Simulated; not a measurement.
# AlNH (doublet): wave-function methods side by side at distance N2–H3 = 1.866 Å, 6-31G

How much of the correlation energy of AlNH (doublet) does each wave-function method recover here?

Computed with an electronic-structure code, Gaussian basis. Level: 6-31G, core rule «outside noble gas», up to 6 orbitals frozen.

The runs, in order: UHF; CCSD(T) on ROHF; CCSD(T) on UHF; BCCD(T) on ROHF; CISD; CCSDT(Q) on ROHF; CCSDT(Q) on UHF; CCSDTQ on ROHF; CASSCF and MRCISD+Q, 3 electrons in 3 orbitals; CASSCF and NEVPT2, 3 electrons in 3 orbitals; CASSCF and MRCISD+Q, 9 electrons in 9 orbitals; CASSCF and NEVPT2, 9 electrons in 9 orbitals; Full CI.

18 further runs of the same task are left out: 1 for a mislabelled method, 1 for a known fault of the program, 15 that didn't finish, 1 set aside as unsound or not needed.

### Step 1. What is computed

The geometry derives from a PBE0/def2-TZVP stationary point (not a proven minimum). One bond is set to the value named and the two fragments are kept rigid.

3 atoms, charge 0, spin multiplicity 2.

Atoms are counted from 1 here; the program's logs count them from 0.

Bond lengths: Al1–N2 1.737 Å.

In the tables R marks a restricted open-shell determinant and U an unrestricted one; 'pair' is the active space of 3 electrons in 3 orbitals; 'valence' is the active space of 9 electrons in 9 orbitals; energies count from the table's Hartree-Fock row.

### Step 2. UHF

The input, in.yaml:

```yaml
crystal:
  periodic: [false, false, false]
  atoms:
    - {symbol: Al, position_ang: [0.000000, 0.018346, 0.651035]}
    - {symbol: N, position_ang: [0.000000, -0.120991, -1.080795]}
    - {symbol: H, position_ang: [0.000000, 1.190239, -2.408436]}
basis:
  gaussian: {orbitals: 6-31G}
magnetization: {spin_polarized: true, initial_magnetization: 1}
hamiltonian: {xc: hf}
output: {orbitals: {seedname: orbitals}}
```

Command:

```sh
> dft run in.yaml --threads 1 --pin off --events-out ev --progress --plain --max-ram 2393MiB
```

The program printed (excerpt; [...] marks lines left out):

```text
Functional definition: HF
  name "HF"
  cite "Fock, Z. Phys. 61, 126 (1930) doi:10.1007/BF01340294"
  parent pbe
[...]
302 factors; integrals over basis functions are off by at most 2.0e-4 eV
[...]
mean field -8074.61408126 eV, -296.7365943165 hartree, gradient 3.2e-6 eV, S^2 1.624715; 11 other end points of the search recorded, 0 dependent functions left out
reference -8074.61408126 eV, -296.7365943165 hartree; 11, 10 occupied and 13, 14 virtual orbitals, 302 factors
Total energy: -8074.61408126 eV, -296.7365943165 hartree
```

Run time: 0.87 s. Hardware: 1 thread of Arm Neoverse V1, shared host.

From the report: ⟨S²⟩ of the determinant 1.625 (pure doublet: 0.75). The determinant is far from a pure spin state, so its energy mixes those of several spin states (harmless only where they are near-degenerate, as at dissociation).

### Step 3. CCSD(T) on ROHF

Edit in.yaml of step 2 so:

```diff
@@ -8,4 +8,3 @@
   gaussian: {orbitals: 6-31G}
-magnetization: {spin_polarized: true, initial_magnetization: 1}
-hamiltonian: {xc: hf}
-output: {orbitals: {seedname: orbitals}}
+magnetization: {spin_polarized: false, initial_magnetization: 1}
+correlation: {method: ccsd_t, electrons: outside_noble_gas}
```

The command is unchanged.

The program printed (excerpt; [...] marks lines left out):

```text
Functional definition: HF
  name "HF"
  cite "Fock, Z. Phys. 61, 126 (1930) doi:10.1007/BF01340294"
  parent pbe
[...]
302 factors; integrals over basis functions are off by at most 2.0e-4 eV
[...]
mean field -8073.24787360 eV, -296.6863871107 hartree, gradient 2.5e-6 eV, S^2 0.750000; 14 other end points of the search recorded, 0 dependent functions left out
[...]
determinant -8073.24787360 eV, -296.6863871107 hartree, with singles and doubles -8078.05576527 eV, -296.8630738710 hartree
determinant -8073.13334422 eV, -296.6821782337 hartree, with singles and doubles -8078.25128707 eV, -296.8702591644 hartree
determinant -8071.92673016 eV, -296.6378359850 hartree, with singles and doubles -8075.72649921 eV, -296.7774749219 hartree
determinant -8071.34110898 eV, -296.6163148037 hartree, with singles and doubles -8074.80290655 eV, -296.7435335177 hartree
[...]
determinant -8073.13334422 eV, -296.6821782337 hartree, with singles and doubles -8078.29376840 eV, -296.8718203246 hartree
determinant -8072.92095579 eV, -296.6743731028 hartree, with singles and doubles -8078.24632838 eV, -296.8700769358 hartree
determinant -8072.92095579 eV, -296.6743731028 hartree, with singles and doubles -8078.27682385 eV, -296.8711976238 hartree
unrestricted determinant -8074.61408126 eV, -296.7365943165 hartree, S^2 1.6247
6 core orbitals not correlated: weight in the atoms' cores, before any rotation towards them, 1.000 or more for the frozen orbitals, at most 0.000 for the correlated occupied ones
reference -8073.13334422 eV, -296.6821782337 hartree; 5, 4 occupied and 13, 14 virtual orbitals, 302 factors
second order -3.92335429 eV of doubles, -0.03506004 eV of singles
cycle   1  -5.16042472 eV  change   -5.4e-7 eV  update   5.0e-6
perturbative correction -0.23614888 eV, -0.0086783112 hartree
Total energy: -8078.52991782 eV, -296.8804986557 hartree
```

Wall time 2.6 s (1 thread of Arm Neoverse V1, shared host).

From the report: correlation -5.3966 eV; T1 0.099; largest double amplitude 0.11.

### Step 4. CCSD(T) on UHF

Edit in.yaml of step 3 so:

```diff
@@ -8,3 +8,3 @@
   gaussian: {orbitals: 6-31G}
-magnetization: {spin_polarized: false, initial_magnetization: 1}
+magnetization: {spin_polarized: true, initial_magnetization: 1}
 correlation: {method: ccsd_t, electrons: outside_noble_gas}
```

Launched as before.

The program printed (excerpt; [...] marks lines left out):

```text
Functional definition: HF
  name "HF"
  cite "Fock, Z. Phys. 61, 126 (1930) doi:10.1007/BF01340294"
  parent pbe
[...]
302 factors; integrals over basis functions are off by at most 2.0e-4 eV
[...]
mean field -8074.61408126 eV, -296.7365943165 hartree, gradient 2.3e-6 eV, S^2 1.624715; 22 other end points of the search recorded, 0 dependent functions left out
determinant -8074.61408126 eV, -296.7365943165 hartree, with singles and doubles -8077.91938705 eV, -296.8580620638 hartree
determinant -8074.51316579 eV, -296.7328857413 hartree, with singles and doubles -8078.11387141 eV, -296.8652092322 hartree
determinant -8073.87755316 eV, -296.7095274077 hartree, with singles and doubles -8077.73976841 eV, -296.8514612004 hartree
determinant -8073.80461779 eV, -296.7068470823 hartree, with singles and doubles -8076.76803276 eV, -296.8157505739 hartree
[...]
determinant -8074.51316579 eV, -296.7328857413 hartree, with singles and doubles -8078.27773133 eV, -296.8712309730 hartree
determinant -8073.87755316 eV, -296.7095274077 hartree, with singles and doubles -8077.97126009 eV, -296.8599683627 hartree
determinant -8073.25570783 eV, -296.6866750133 hartree, with singles and doubles -8078.28912088 eV, -296.8716495313 hartree
determinant -8072.18640063 eV, -296.6473786986 hartree, with singles and doubles -8078.05823966 eV, -296.8631648030 hartree
6 core orbitals not correlated: weight in the atoms' cores, before any rotation towards them, 1.000 or more for the frozen orbitals, at most 0.000 for the correlated occupied ones
reference -8073.25570783 eV, -296.6866750133 hartree; 5, 4 occupied and 13, 14 virtual orbitals, 302 factors
second order -3.85777739 eV of doubles, -0.00000000 eV of singles
cycle   1  -5.03341620 eV  change   -3.1e-6 eV  update   4.5e-6
perturbative correction -0.24260236 eV, -0.0089154722 hartree
Total energy: -8078.53172639 eV, -296.8805651193 hartree
```

Wall time 3.2 s (1 thread of Arm Neoverse V1, shared host).

From the report: ⟨S²⟩ of the determinant 0.898 (pure doublet: 0.75); correlation -5.2760 eV; T1 0.083; largest double amplitude 0.12.

### Step 5. BCCD(T) on ROHF

Edit in.yaml of step 4 so:

```diff
@@ -8,3 +8,3 @@
   gaussian: {orbitals: 6-31G}
-magnetization: {spin_polarized: true, initial_magnetization: 1}
-correlation: {method: ccsd_t, electrons: outside_noble_gas}
+magnetization: {spin_polarized: false, initial_magnetization: 1}
+correlation: {method: bccd_t, electrons: outside_noble_gas}
```

Same command.

The program printed (excerpt; [...] marks lines left out):

```text
Functional definition: HF
  name "HF"
  cite "Fock, Z. Phys. 61, 126 (1930) doi:10.1007/BF01340294"
  parent pbe
[...]
302 factors; integrals over basis functions are off by at most 2.0e-4 eV
[...]
mean field -8073.24787360 eV, -296.6863871107 hartree, gradient 2.5e-6 eV, S^2 0.750000; 14 other end points of the search recorded, 0 dependent functions left out
[...]
determinant -8073.24787360 eV, -296.6863871107 hartree, with singles and doubles -8078.05576527 eV, -296.8630738710 hartree
determinant -8073.13334422 eV, -296.6821782337 hartree, with singles and doubles -8078.25128707 eV, -296.8702591644 hartree
determinant -8071.92673016 eV, -296.6378359850 hartree, with singles and doubles -8075.72649921 eV, -296.7774749219 hartree
determinant -8071.34110898 eV, -296.6163148037 hartree, with singles and doubles -8074.80290655 eV, -296.7435335177 hartree
[...]
determinant -8073.13334422 eV, -296.6821782337 hartree, with singles and doubles -8078.29376840 eV, -296.8718203246 hartree
determinant -8072.92095579 eV, -296.6743731028 hartree, with singles and doubles -8078.24632838 eV, -296.8700769358 hartree
determinant -8072.92095579 eV, -296.6743731028 hartree, with singles and doubles -8078.27682385 eV, -296.8711976238 hartree
unrestricted determinant -8074.61408126 eV, -296.7365943165 hartree, S^2 1.6247
6 core orbitals not correlated: weight in the atoms' cores, before any rotation towards them, 1.000 or more for the frozen orbitals, at most 0.000 for the correlated occupied ones
reference -8073.13334422 eV, -296.6821782337 hartree; 5, 4 occupied and 13, 14 virtual orbitals, 302 factors
second order -3.92335429 eV of doubles, -0.03506004 eV of singles
cycle   1  -5.07054631 eV  change    9.0e-2 eV  update   6.9e-2
[...]
cycle  21  -5.07544086 eV  change   -5.9e-6 eV  update   7.1e-6
perturbative correction -0.31650839 eV, -0.0116314690 hartree
Total energy: -8078.52529347 eV, -296.8803287141 hartree
```

It took 2.9 s on 1 thread of Arm Neoverse V1, shared host.

From the report: correlation -5.3919 eV; largest double amplitude 0.09.

### Step 6. CISD

Edit in.yaml of step 5 so:

```diff
@@ -9,2 +9,2 @@
 magnetization: {spin_polarized: false, initial_magnetization: 1}
-correlation: {method: bccd_t, electrons: outside_noble_gas}
+correlation: {active_space: {ras: {orbitals: [4, 1, 13], electrons: 9, max_holes: 2, max_particles: 2}, fixed_orbitals: true}}
```

Launched as before.

The program printed (excerpt; [...] marks lines left out):

```text
Functional definition: HF
  name "HF"
  cite "Fock, Z. Phys. 61, 126 (1930) doi:10.1007/BF01340294"
  parent pbe
[...]
302 factors; integrals over basis functions are off by at most 2.0e-4 eV
[...]
mean field -8073.24787360 eV, -296.6863871107 hartree, gradient 2.5e-6 eV, S^2 0.750000; 12 other end points of the search recorded, 0 dependent functions left out
reference -8073.24787360 eV, -296.6863871107 hartree; 11, 10 occupied and 13, 14 virtual orbitals, 302 factors
state -8077.59424175 eV, -296.8461131943 hartree
Total energy: -8077.59424175 eV, -296.8461131943 hartree
```

It took 0.84 s on 1 thread of Arm Neoverse V1, shared host.

From the report: 4,292 determinants.

### Step 7. CCSDT(Q) on ROHF

Edit in.yaml of step 6 so:

```diff
@@ -9,2 +9,2 @@
 magnetization: {spin_polarized: false, initial_magnetization: 1}
-correlation: {active_space: {ras: {orbitals: [4, 1, 13], electrons: 9, max_holes: 2, max_particles: 2}, fixed_orbitals: true}}
+correlation: {method: ccsdt_q, electrons: outside_noble_gas}
```

Launched as before.

The program printed (excerpt; [...] marks lines left out):

```text
Functional definition: HF
  name "HF"
  cite "Fock, Z. Phys. 61, 126 (1930) doi:10.1007/BF01340294"
  parent pbe
[...]
512 factors; integrals over basis functions are off by at most 1.1e-7 eV
[...]
mean field -8073.24807323 eV, -296.6863944472 hartree, gradient 1.2e-6 eV, S^2 0.750000; 14 other end points of the search recorded, 0 dependent functions left out
[...]
determinant -8073.24807323 eV, -296.6863944472 hartree, with singles and doubles -8078.05596843 eV, -296.8630813368 hartree
determinant -8073.13354424 eV, -296.6821855844 hartree, with singles and doubles -8078.25148712 eV, -296.8702665161 hartree
determinant -8071.92696600 eV, -296.6378446518 hartree, with singles and doubles -8075.72667984 eV, -296.7774815598 hartree
determinant -8071.34135677 eV, -296.6163239097 hartree, with singles and doubles -8074.80316239 eV, -296.7435429198 hartree
[...]
determinant -8073.13354424 eV, -296.6821855844 hartree, with singles and doubles -8078.29396959 eV, -296.8718277181 hartree
determinant -8072.92115045 eV, -296.6743802566 hartree, with singles and doubles -8078.24652762 eV, -296.8700842578 hartree
determinant -8072.92115045 eV, -296.6743802566 hartree, with singles and doubles -8078.27702340 eV, -296.8712049572 hartree
unrestricted determinant -8074.61428871 eV, -296.7366019401 hartree, S^2 1.6247
6 core orbitals not correlated: weight in the atoms' cores, before any rotation towards them, 1.000 or more for the frozen orbitals, at most 0.000 for the correlated occupied ones
reference -8073.13354424 eV, -296.6821855844 hartree; 5, 4 occupied and 13, 14 virtual orbitals, 512 factors
second order -3.92338418 eV of doubles, -0.03505958 eV of singles
cycle   1  -4.29537636 eV  change   -3.3e-1 eV  update   1.4e-1
[...]
cycle  33  -5.44799528 eV  change   -4.1e-7 eV  update   2.3e-7
perturbative correction -0.04306522 eV, -0.0015826176 hartree
Total energy: -8078.62460474 eV, -296.8839783356 hartree
```

Run time: 7 s. Hardware: 1 thread of Arm Neoverse V1, shared host.

From the report: correlation -5.4911 eV; T1 0.107; largest double amplitude 0.11.

### Step 8. CCSDT(Q) on UHF

Edit in.yaml of step 7 so:

```diff
@@ -8,3 +8,3 @@
   gaussian: {orbitals: 6-31G}
-magnetization: {spin_polarized: false, initial_magnetization: 1}
+magnetization: {spin_polarized: true, initial_magnetization: 1}
 correlation: {method: ccsdt_q, electrons: outside_noble_gas}
```

Same command.

The program printed (excerpt; [...] marks lines left out):

```text
Functional definition: HF
  name "HF"
  cite "Fock, Z. Phys. 61, 126 (1930) doi:10.1007/BF01340294"
  parent pbe
[...]
512 factors; integrals over basis functions are off by at most 1.1e-7 eV
[...]
mean field -8074.61428871 eV, -296.7366019401 hartree, gradient 2.9e-6 eV, S^2 1.624718; 23 other end points of the search recorded, 0 dependent functions left out
determinant -8074.61428871 eV, -296.7366019401 hartree, with singles and doubles -8077.91958327 eV, -296.8580692745 hartree
determinant -8074.51338243 eV, -296.7328937027 hartree, with singles and doubles -8078.11406800 eV, -296.8652164565 hartree
determinant -8073.87778606 eV, -296.7095359667 hartree, with singles and doubles -8077.73996977 eV, -296.8514686001 hartree
determinant -8073.80484303 eV, -296.7068553597 hartree, with singles and doubles -8076.76826299 eV, -296.8157590347 hartree
[...]
determinant -8073.87778606 eV, -296.7095359667 hartree, with singles and doubles -8077.97146360 eV, -296.8599758416 hartree
determinant -8073.25591054 eV, -296.6866824631 hartree, with singles and doubles -8078.28932136 eV, -296.8716568988 hartree
determinant -8072.18661091 eV, -296.6473864265 hartree, with singles and doubles -8078.05842701 eV, -296.8631716880 hartree
6 core orbitals not correlated: weight in the atoms' cores, before any rotation towards them, 1.000 or more for the frozen orbitals, at most 0.000 for the correlated occupied ones
reference -8073.25591054 eV, -296.6866824631 hartree; 5, 4 occupied and 13, 14 virtual orbitals, 512 factors
second order -3.85780263 eV of doubles, -0.00000000 eV of singles
cycle   1  -4.15239810 eV  change   -2.9e-1 eV  update   1.4e-1
[...]
cycle  31  -5.32559242 eV  change    2.1e-7 eV  update   5.6e-7
perturbative correction -0.04900339 eV, -0.0018008415 hartree
Total energy: -8078.63050636 eV, -296.8841952164 hartree
```

It took 7.5 s on 1 thread of Arm Neoverse V1, shared host.

From the report: ⟨S²⟩ of the determinant 0.898 (pure doublet: 0.75); correlation -5.3746 eV; T1 0.089; largest double amplitude 0.12.

### Step 9. CCSDTQ on ROHF

Edit in.yaml of step 8 so:

```diff
@@ -8,3 +8,3 @@
   gaussian: {orbitals: 6-31G}
-magnetization: {spin_polarized: true, initial_magnetization: 1}
-correlation: {method: ccsdt_q, electrons: outside_noble_gas}
+magnetization: {spin_polarized: false, initial_magnetization: 1}
+correlation: {method: ccsdtq, electrons: outside_noble_gas}
```

Same command.

The program printed (excerpt; [...] marks lines left out):

```text
Functional definition: HF
  name "HF"
  cite "Fock, Z. Phys. 61, 126 (1930) doi:10.1007/BF01340294"
  parent pbe
[...]
512 factors; integrals over basis functions are off by at most 1.1e-7 eV
[...]
mean field -8073.24807323 eV, -296.6863944472 hartree, gradient 1.2e-6 eV, S^2 0.750000; 14 other end points of the search recorded, 0 dependent functions left out
[...]
determinant -8073.24807323 eV, -296.6863944472 hartree, with singles and doubles -8078.05596843 eV, -296.8630813368 hartree
determinant -8073.13354424 eV, -296.6821855844 hartree, with singles and doubles -8078.25148712 eV, -296.8702665161 hartree
determinant -8071.92696600 eV, -296.6378446518 hartree, with singles and doubles -8075.72667984 eV, -296.7774815598 hartree
determinant -8071.34135677 eV, -296.6163239097 hartree, with singles and doubles -8074.80316239 eV, -296.7435429198 hartree
[...]
determinant -8073.13354424 eV, -296.6821855844 hartree, with singles and doubles -8078.29396959 eV, -296.8718277181 hartree
determinant -8072.92115045 eV, -296.6743802566 hartree, with singles and doubles -8078.24652762 eV, -296.8700842578 hartree
determinant -8072.92115045 eV, -296.6743802566 hartree, with singles and doubles -8078.27702340 eV, -296.8712049572 hartree
unrestricted determinant -8074.61428871 eV, -296.7366019401 hartree, S^2 1.6247
6 core orbitals not correlated: weight in the atoms' cores, before any rotation towards them, 1.000 or more for the frozen orbitals, at most 0.000 for the correlated occupied ones
reference -8073.13354424 eV, -296.6821855844 hartree; 5, 4 occupied and 13, 14 virtual orbitals, 512 factors
second order -3.92338418 eV of doubles, -0.03505958 eV of singles
cycle   1  -4.29537636 eV  change   -3.3e-1 eV  update   1.4e-1
[...]
cycle  36  -5.48054666 eV  change   -2.8e-7 eV  update   3.7e-7
Total energy: -8078.61409090 eV, -296.8835919594 hartree
```

Run time: 59 s. Hardware: 1 thread of Arm Neoverse V1, shared host; peak memory 0.31 GiB.

From the report: correlation -5.4805 eV; T1 0.108; largest double amplitude 0.11.

### Step 10. CASSCF and MRCISD+Q, 3 electrons in 3 orbitals

Edit in.yaml of step 9 so:

```diff
@@ -9,2 +9,2 @@
 magnetization: {spin_polarized: false, initial_magnetization: 1}
-correlation: {method: ccsdtq, electrons: outside_noble_gas}
+correlation: {method: fic_mrcisd_q, electrons: outside_noble_gas, active_space: {window: {electrons: 3, orbitals: 3}}}
```

Same command.

The program printed (excerpt; [...] marks lines left out):

```text
Functional definition: HF
  name "HF"
  cite "Fock, Z. Phys. 61, 126 (1930) doi:10.1007/BF01340294"
  parent pbe
[...]
302 factors; integrals over basis functions are off by at most 2.0e-4 eV
[...]
mean field -8073.24787360 eV, -296.6863871107 hartree, gradient 2.5e-6 eV, S^2 0.750000; 12 other end points of the search recorded, 0 dependent functions left out
reference -8073.24787360 eV, -296.6863871107 hartree; 11, 10 occupied and 13, 14 virtual orbitals, 302 factors
state -8075.10307628 eV, -296.7545645519 hartree
contracted CI cycle   1: correlation 0.00000000 eV, 0.0000000000 hartree, residual 1.24e1 eV
contracted CI cycle   2: correlation -2.66127541 eV, -0.0978000675 hartree, residual 2.56e0 eV
contracted CI cycle   3: correlation -2.84425580 eV, -0.1045244728 hartree, residual 1.07e0 eV
[...]
contracted CI cycle   6: correlation -2.88696302 eV, -0.1060939340 hartree, residual 1.66e-1 eV
contracted CI cycle   7: correlation -2.88803092 eV, -0.1061331786 hartree, residual 8.26e-2 eV
contracted CI cycle   8: correlation -2.88825539 eV, -0.1061414279 hartree, residual 3.84e-2 eV
contracted CI cycle   9: correlation -2.88831383 eV, -0.1061435754 hartree, residual 2.11e-2 eV
contracted CI cycle  10: correlation -2.88832988 eV, -0.1061441652 hartree, residual 1.10e-2 eV
contracted CI cycle  11: correlation -2.88833386 eV, -0.1061443117 hartree, residual 4.98e-3 eV
contracted CI cycle  12: correlation -2.88833459 eV, -0.1061443383 hartree, residual 2.14e-3 eV
contracted CI cycle  13: correlation -2.88833472 eV, -0.1061443431 hartree, residual 8.44e-4 eV
contracted CI cycle  14: correlation -2.88833474 eV, -0.1061443439 hartree, residual 4.01e-4 eV
state -8075.10307628 eV, -296.7545645519 hartree; corrected -8078.28257845 eV, -296.8714091015 hartree
Total energy: -8078.28257845 eV, -296.8714091015 hartree
```

Run time: 1.2 s. Hardware: 1 thread of Arm Neoverse V1, shared host.

From the report: 5 determinants; active occupations 1.72, 1.00, 0.28.

### Step 11. CASSCF and NEVPT2, 3 electrons in 3 orbitals

Edit in.yaml of step 10 so:

```diff
@@ -9,2 +9,2 @@
 magnetization: {spin_polarized: false, initial_magnetization: 1}
-correlation: {method: fic_mrcisd_q, electrons: outside_noble_gas, active_space: {window: {electrons: 3, orbitals: 3}}}
+correlation: {method: sc_nevpt2, electrons: outside_noble_gas, active_space: {window: {electrons: 3, orbitals: 3}}}
```

Same command.

The program printed (excerpt; [...] marks lines left out):

```text
Functional definition: HF
  name "HF"
  cite "Fock, Z. Phys. 61, 126 (1930) doi:10.1007/BF01340294"
  parent pbe
[...]
302 factors; integrals over basis functions are off by at most 2.0e-4 eV
[...]
mean field -8073.24787360 eV, -296.6863871107 hartree, gradient 2.5e-6 eV, S^2 0.750000; 12 other end points of the search recorded, 0 dependent functions left out
reference -8073.24787360 eV, -296.6863871107 hartree; 11, 10 occupied and 13, 14 virtual orbitals, 302 factors
state -8075.10307628 eV, -296.7545645519 hartree
state -8075.10307628 eV, -296.7545645519 hartree; corrected -8077.51655074 eV, -296.8432581023 hartree
Total energy: -8077.51655074 eV, -296.8432581023 hartree
```

Wall time 1.1 s (1 thread of Arm Neoverse V1, shared host).

From the report: 5 determinants; active occupations 1.72, 1.00, 0.28.

(Continued in part 2 of 2.)
